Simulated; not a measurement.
With LDA in a plane-wave PAW code, BaTiO₃ in the tetragonal phase (P4mm; Ti on 1b, Ba on 1a, O on 1b, O on 2c) relaxes to a = 3.926 Å, c = 3.974 Å. Ba has 12 nearest neighbours from 2.75 Å (cuboctahedral). Its formation energy from the elements is -3.33 eV/atom, with no fitted shifts.

The Kohn–Sham gap is 1.85 eV (indirect). The valence maximum lies at A and the conduction minimum at Γ. The electron mass is 0.38, 0.38, 7.1 mₑ (principal values). The hole mass is 0.78, 0.78, 20 mₑ (principal values).

An equation-of-state fit gives a bulk modulus of 149 GPa. Perturbation theory gives ε∞ = 6.55 (xx = yy), 6.03 (zz). Born charges are Ti +6.84, Ba +2.79, O -3.29 to -3.06 e. The phonon dispersion is unstable, down to 101i cm⁻¹. Without the LO–TO term the highest mode at Γ lies at 509 cm⁻¹.

Measured, for comparison: gap (eV) 3.26 [optical gap; temperature not stated; as given in Jiangang He, Cesare Franchini, Journal of Physics Condensed Matter (2017), arXiv:1706.08159] against 1.85 (no spin–orbit coupling). The calculation is for a static lattice.

The cell was relaxed with LDA under the symmetry of its start. No spin polarisation was allowed. The references are the lowest solids computed at this level, not always the standard phases (solids in place of the gases). Spin–orbit coupling is left out wherever it is not named.

Potentials: the later of the program's two PAW sets.
